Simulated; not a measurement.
Rock-salt SrS was calculated with LC-ωPBE (PAW).

Run with plane-wave cutoff 460 eV, 8×8×8 k mesh, Fermi–Dirac smearing 0.01 eV, scalar-relativistic PAW data made under PBE.

Computed points:

| V (Å³/atom) | E − E_lowest (meV/atom) | P (GPa) |
|---|---|---|
| 25.876 | 12.48 | 3.10 |
| 26.724 | 1.63 | 1.06 |
| 27.238 | 0.00 | -0.02 |
| 27.919 | 2.85 | -1.29 |
| 28.600 | 10.78 | -2.41 |

Estimate the bulk modulus from the pressures at 26.724 and 27.919 Å³/atom, and compare it with a fit to all energies.

B = −V dP/dV. Between V = 26.724 and 27.919 Å³/atom, dP/dV = (-1.29 − (1.06))/(27.919 − 26.724) = -1.97 GPa per Å³/atom; at the midpoint 27.322 Å³/atom this gives B ≈ 53.7 GPa. The third-order Birch–Murnaghan fit gives V0 = 27.227 Å³/atom, B0 = 54.5 GPa, B′ = 4.3, which lies 1 % above that estimate.

Measured, for comparison: equilibrium volume per atom 27.32 Å³/atom (temperature not stated, not corrected to a static lattice; as tabulated in Roshan et al. (2021), arXiv:2110.13857). Computed (rounded) less measured: equilibrium volume per atom -0.3 %. A static lattice is as a rule a little smaller and stiffer than an uncorrected measurement, which narrows the difference in the equilibrium volume per atom and would widen misses of the other sign.

Computed values are for the static lattice.

The program is a first-principles code.
